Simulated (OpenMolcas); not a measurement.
# SO2 (sulfur dioxide) at 6 levels

Aim: a comparison of 6 runs (HF/STO-3G, HF/3-21G, B2PLYP/def2-TZVPP, BLYP/def2-TZVPP, MP2/def2-TZVPP, CCSD(T)/def2-TZVPP) of SO2 (sulfur dioxide). 

The calculation is run with OpenMolcas 26.06.

**What is known from experiment.**

In its ground state SO$_2$ is a bent molecule with two equivalent, short S–O bonds of multiple-bond character, whose motions are a symmetric stretch $\nu_1$, a bend $\nu_2$ and an antisymmetric stretch $\nu_3$.

For the ground state, FTIR absorption of 1000 µL/L SO$_2$ in SF$_6$ at about atmospheric pressure has its characteristic peak at $1360$ cm$^{-1}$ [2]. The source calls this the symmetrical stretch [2], but the position is that of $\nu_3$; $\nu_1$ lies well below it. The monomer in its stable site in solid argon at 10 K has $\nu_3$ at $1355.0$ cm$^{-1}$ [3], and the small difference may come from the matrix.

Most of the values here are for the excited $\tilde{C}\,^1B_2$ state. Its 0–0 origin, from rotationally resolved UV spectra of earlier work, is $42573.450 \pm 0.004$ cm$^{-1}$ (uncertainties for this state are $2\sigma$) [1]. This origin includes the change in zero-point energy, which puts it roughly 700 cm$^{-1}$ below the difference between the potential minima. The same earlier work gives $\nu_2 = 377.483 \pm 0.004$ cm$^{-1}$, and a Coriolis-deperturbed fit based on earlier data gives $\nu_1 = 960.047 \pm 0.019$ cm$^{-1}$ [1].

IR-UV double resonance fluorescence in a supersonic jet places the $\nu_3$ fundamental at $212.576 \pm 0.006$ cm$^{-1}$ and the deperturbed levels $(0,0,3)$ and $(0,0,5)$ at $890.943 \pm 0.011$ and $1595.795 \pm 0.013$ cm$^{-1}$ [1]. The step from one to three quanta is thus 678 cm$^{-1}$, more than three times the fundamental, so no harmonic ladder describes this mode. Combination levels include $(0,1,1)$ at $582.196 \pm 0.010$ cm$^{-1}$, also deperturbed, and $(1,0,1)$ at $1261.311 \pm 0.007$ cm$^{-1}$ [1].

The effective rotational constants of the $\tilde{C}$ zero-point level, again from earlier work, are $A = 1.15050 \pm 0.00009$, $B = 0.34751 \pm 0.00005$ and $C = 0.26537 \pm 0.00004$ cm$^{-1}$ [1]. With one quantum of $\nu_3$ they become $1.1474 \pm 0.0016$, $0.3444 \pm 0.0005$ and $0.2614 \pm 0.0004$ cm$^{-1}$ [1].

In the absorption band between 190 and 220 nm, trace SO$_2$ in SF$_6$ has a peak at $205.79$ nm, located from the common zero of first-derivative spectra taken with an excimer lamp [4]. It is a single vibronic feature and not a vertical excitation energy.

Double ionisation of an effusive jet by $40.81$ eV photons, followed by electron and ion coincidences, yields O$_2^+$ + S$^+$ with an onset at about $35.3$ eV and peak intensity at about $36.2$ eV [5]. The channel arises from dication states in the region of $^3B_1$, $^1B_1$ and $^1B_2$, and its onset is well above the thermodynamic threshold for ground-state products [5].

Sources

[1] "Observation of b$_2$ symmetry vibrational levels of the SO$_2$ $\tilde{\mbox{C}}$ $^1$B$_2$ state: Vibrational level staggering, Coriolis interactions, and rotation-vibration constants" (2016, arXiv:1604.06817)
[2] "Electrochemical and Infrared Absorption Spectroscopy Detection of SF6 Decomposition Products" (2017, doi:10.3390/s17112627)
[3] "Structure and IR Spectroscopic Properties of HNCO Complexes with SO2 Isolated in Solid Argon" (2021, doi:10.3390/molecules26216441)
[4] "Application of Excimer Lamp in Quantitative Detection of SF6 Decomposition Component SO2" (2021, doi:10.3390/s21248165)
[5] "Abiotic molecular oxygen production -- ionic pathway from sulphur dioxide" (2021, arXiv:2108.12672)

This is context; the session makes no direct comparison.

## Step 1: The system as given

The species is SO2 (3 atoms), meant as a singlet with charge 0. As SMILES, `O=S=O`. The coordinates come from a PBE0-D4/def2-TZVP relaxation.

Bond lengths: O1–S2 1.431 Å, S2–O3 1.431 Å. Angles: O1–S2–O3 118.9°.

## Step 2: Energy and forces at HF/STO-3G (run 1)

File test.input:

```
>>> EXPORT MOLCAS_PRINT=2

&GATEWAY
 BasLib=$CurrDir
 Coord
 3
 angstrom
 O       -0.974420       0.645900      -0.459510
 S        0.269520       0.357380       0.186790
 O        0.704900      -1.003280       0.272720
 Basis=STO-3G
 Group=NoSym

&SEWARD

&SCF
 Thresholds=1e-10 1e-07 1e-07 1e-05
 PrOrbitals=1 2

&ALASKA
```

The basis set STO-3G is read from a file made from the Basis Set Exchange's data (not shown).

Launch:

```sh
$ export MOLCAS_MEM=1860
$ pymolcas test.input > test.log
```

Standard output:

```text
--- Start Module: gateway ---
[...]
--- Stop Module: gateway /rc=_RC_ALL_IS_WELL_ ---
[...]
      Basis functions           19
[...]
--- Start Module: scf ---
[...]
       Convergence after  12 Iterations
[...]
::    Total SCF energy                               -540.6026925563
[...]
      Total spin, S                                     0.0000000000
[...]
      Total electronic charge=   32.000000
      Total            charge=   -0.000000
[...]
      Dipole Moment (debye):
      Origin of the operator (angstrom)=    0.0673    0.0893    0.0467
                   X=  9.7582E-01               Y=  1.2939E+00               Z=  6.7629E-01           Total=  1.7561E+00
      Quadrupole Moment (debye*angstrom):
[...]
--- Stop Module: scf /rc=_RC_ALL_IS_WELL_ ---
--- Start Module: alaska ---
[...]
 *              Molecular gradients               *
 **************************************************
  Irreducible representation: a
 ------------------------------------------------------------------------------------------
                              X                       Y                       Z
 ------------------------------------------------------------------------------------------
  O1                1.58007965371247E-01   -1.07530828748583E-02    8.49780938302178E-02
  S2               -1.25144574883382E-01   -1.65938933326936E-01   -8.67309326613821E-02
  O3               -3.28633904878526E-02    1.76692016201805E-01    1.75283883116029E-03
 ------------------------------------------------------------------------------------------
--- Stop Module: alaska /rc=_RC_ALL_IS_WELL_ ---
[...]
```

Run time: 1.5 s. Hardware: 1 thread of Arm Neoverse V2, shared host; peak memory 0.37 GiB.

## Step 3: Energy and forces at HF/3-21G (run 2)

File input.xyz:

```xyz
3

O     -0.974420     0.645900    -0.459510
S      0.269520     0.357380     0.186790
O      0.704900    -1.003280     0.272720
```

File test.input:

```
* O2S Hartree-Fock

&GATEWAY
  BasLib=$CurrDir
  Coord=input.xyz
  Basis=3-21G
  Group=NoSym

&SEWARD

&SCF
  Thresholds=1e-10 1e-07 1e-07 1e-05
  PrOrbitals=1

&ALASKA
```

The basis set 3-21G is read from a file made from the Basis Set Exchange's data (not shown).

Launch:

```sh
$ export MOLCAS_MEM=1860
$ pymolcas test.input > test.log
```

Standard output:

```text
--- Start Module: gateway ---
[...]
--- Stop Module: gateway /rc=_RC_ALL_IS_WELL_ ---
[...]
      Basis functions           31
[...]
--- Start Module: scf ---
[...]
       Convergence after  14 Iterations
[...]
::    Total SCF energy                               -544.2466146041
[...]
      Total spin, S                                     0.0000000000
[...]
      Total electronic charge=   32.000000
      Total            charge=   -0.000000
[...]
      Dipole Moment (debye):
      Origin of the operator (angstrom)=    0.0673    0.0893    0.0467
                   X=  1.4221E+00               Y=  1.8857E+00               Z=  9.8558E-01           Total=  2.5592E+00
      Quadrupole Moment (debye*angstrom):
[...]
--- Stop Module: scf /rc=_RC_ALL_IS_WELL_ ---
--- Start Module: alaska ---
[...]
 *              Molecular gradients               *
 **************************************************
  Irreducible representation: a
 ------------------------------------------------------------------------------------------
                              X                       Y                       Z
 ------------------------------------------------------------------------------------------
  O1                1.20898333879687E-01   -1.93908237522677E-02    6.37770881638424E-02
  S2               -8.60799440997475E-02   -1.14139784231259E-01   -5.96573160479927E-02
  O3               -3.48183897799528E-02    1.33530607983506E-01   -4.11977211584924E-03
 ------------------------------------------------------------------------------------------
--- Stop Module: alaska /rc=_RC_ALL_IS_WELL_ ---
[...]
```

Run time: 1.6 s. Hardware: 1 thread of Arm Neoverse V2, shared host; peak memory 0.37 GiB.

Runs 3 to 5 aren't shown in full; the table further down has their settings and results.

## Step 4: A single-point energy at CCSD(T)/def2-TZVPP (Cholesky decomposition) (run 6)

File mol.input:

```
&GATEWAY
 BASLIB=$CurrDir
 COORD
 3
 angstrom
 O       -0.974420       0.645900      -0.459510
 S        0.269520       0.357380       0.186790
 O        0.704900      -1.003280       0.272720
 BASIS=def2-TZVPP
 GROUP=NoSym

&SEWARD
 HIGH

&SCF
 THRESHOLDS=1e-10 1e-07 1e-07 1e-05
 PRORBITALS=1 2

&CHCC
 FROZEN=7
 THRESHOLD=1e-08
 MAXITERATIONS=80

&CHT3
 FROZEN=7
```

The basis set def2-TZVPP is read from a file made from the Basis Set Exchange's data (not shown).

Launch:

```sh
$ export MOLCAS_MEM=1860
$ pymolcas mol.input > mol.log
```

Standard output:

```text
--- Start Module: gateway ---
[...]
--- Stop Module: gateway /rc=_RC_ALL_IS_WELL_ ---
[...]
      Basis functions          104
[...]
       Convergence after  14 Iterations
[...]
::    Total SCF energy                               -547.3031071303
[...]
      Total spin, S                                     0.0000000000
[...]
      Total electronic charge=   32.000000
      Total            charge=   -0.000000
[...]
      Dipole Moment (debye):
      Origin of the operator (angstrom)=    0.0673    0.0893    0.0467
                   X=  1.1711E+00               Y=  1.5529E+00               Z=  8.1164E-01           Total=  2.1075E+00
      Quadrupole Moment (debye*angstrom):
[...]
--- Start Module: chcc ---
[...]
--- Stop Module: chcc /rc=_RC_ALL_IS_WELL_ ---
[...]
--- Start Module: cht3 ---
[...]
--- Stop Module: cht3 /rc=_RC_ALL_IS_WELL_ ---
[...]
```

It took 2.5 min on 1 thread of Arm Neoverse V2, shared host; peak memory 0.16 GiB.

## Step 5: Overview of the runs

| run | level | task | frozen core orbitals | energy (Eh) | dipole moment (D) of the reference | HOMO energy (eV) | LUMO energy (eV) | wall time |
| --- | --- | --- | --- | --- | --- | --- | --- | --- |
| 1 | HF/STO-3G | gradient | – | -540.602693 | 1.76 | -7.68 | 4.68 | 1.5 s |
| 2 | HF/3-21G | gradient | – | -544.246615 | 2.56 | -12.68 | 0.25 | 1.6 s |
| 3 | B2PLYP/def2-TZVPP | energy | 7 | -548.496299 | 1.91 | -11.03 | -1.98 | 18 s |
| 4 | BLYP/def2-TZVPP | gradient | – | -548.706534 | 1.61 | -7.83 | -4.15 | 21 s |
| 5 | MP2/def2-TZVPP | energy | 7 | -547.956948 | 2.11 | -13.49 | 0.42 | 9.3 s |
| 6 | CCSD(T)/def2-TZVPP (Cholesky decomposition) | energy | 7 | -547.984216 | 2.11 | -13.49 | 0.42 | 2.5 min |

## Step 6: Results

| quantity | value |
| --- | --- |
| run 6: total energy | -547.98422 Eh |
| run 6: dipole moment (mean-field density) | 2.11 D |
| run 6: HOMO energy (Hartree–Fock orbitals) | -13.49 eV |
| run 6: LUMO energy (Hartree–Fock orbitals) | 0.42 eV |
| run 6: HOMO–LUMO gap (Hartree–Fock orbitals) | 13.91 eV |
| run 6: correlation energy (7 core orbitals frozen) | -681.1 mEh |
| run 6: (T) correction | -33.13 mEh |

What this shows: Over runs 1, 2, 3, 4 the dipole moment (its size) runs from 1.61 D (BLYP/def2-TZVPP) to 2.56 D (HF/3-21G). The two ends differ in method and basis. Over runs 1, 2, 3, 4 the HOMO–LUMO gap runs from 3.68 eV (BLYP/def2-TZVPP) to 12.93 eV (HF/3-21G). For B2PLYP the log adds the whole second-order term; the table takes 0.27 of it, as the functional is defined. Totals of different functionals can't be ranked against each other. In run 1 the basis is minimal, so the values are rough. All runs together took 3.4 min, the longest 2.5 min.
